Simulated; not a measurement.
C3H7Cl, singlet: at the start structure of a reaction step.

Input (in.yaml):

```yaml
crystal:
  periodic: [false, false, false]
  atoms:
    - {symbol: Cl, position_ang: [-1.591055, 0.019686, 1.449754]}
    - {symbol: C, position_ang: [-0.042608, -0.151530, 0.540560]}
    - {symbol: C, position_ang: [-0.242769, -1.114252, -0.606010]}
    - {symbol: H, position_ang: [0.651284, -0.572737, 1.269903]}
    - {symbol: C, position_ang: [0.428970, 1.213999, 0.099632]}
    - {symbol: H, position_ang: [0.553771, 1.883755, 0.950954]}
    - {symbol: H, position_ang: [1.390970, 1.121175, -0.412922]}
    - {symbol: H, position_ang: [-0.287194, 1.663154, -0.591738]}
    - {symbol: H, position_ang: [-0.975062, -0.721190, -1.314537]}
    - {symbol: H, position_ang: [0.704832, -1.257249, -1.133648]}
    - {symbol: H, position_ang: [-0.591338, -2.084710, -0.251848]}
basis:
  gaussian: {orbitals: def2-TZVPP}
hamiltonian: {xc: pbe}
correlation: {method: rpa}
```

Command:

```bash
dft run in.yaml --threads 4 --pin off --events-out ev --progress --plain --max-ram 9574MiB
```

Output of the program:

```
Functional definition: PBE
  name "PBE"
  cite "Perdew, Burke & Ernzerhof, Phys. Rev. Lett. 77, 3865 (1996) doi:10.1103/PhysRevLett.77.3865"
  parent pbe
  parameter kappa = 0.804
  parameter beta = 0.06672455060314922
  exchange = pbe_x(kappa = kappa, mu = beta*pi^2/3)
  correlation = pbe_c(beta = beta)
1349 factors; integrals over basis functions are off by at most 9.2e-4 eV
mean field evaluation 1: about -15725.2716 eV, gradient 7.9e1 eV
mean field evaluation 2: about -15725.2604 eV, gradient 7.9e1 eV
mean field evaluation 4: about -15739.4046 eV, gradient 1.9e1 eV
mean field evaluation 8: about -15740.1529 eV, gradient 3.7e-1 eV
mean field evaluation 16: about -15740.1535 eV, gradient 8.4e-5 eV
mean field -15740.15349995 eV, -578.4399720638 hartree, gradient 2.8e-6 eV, S^2 0.000000; 0 other end points of the search recorded, 0 dependent functions left out
8 core orbitals not correlated: weight in the atoms' cores, before any rotation towards them, 1.000 or more for the frozen orbitals, at most 0.000 for the correlated occupied ones
reference -15706.54938597 eV, -577.2050436527 hartree; 13, 13 occupied and 212, 212 virtual orbitals, 1349 factors
Total energy: -15739.67145427 eV, -578.4222572120 hartree
```

The run took about 3.4 s on 4 CPU threads of an Arm Neoverse V2 (shared host).
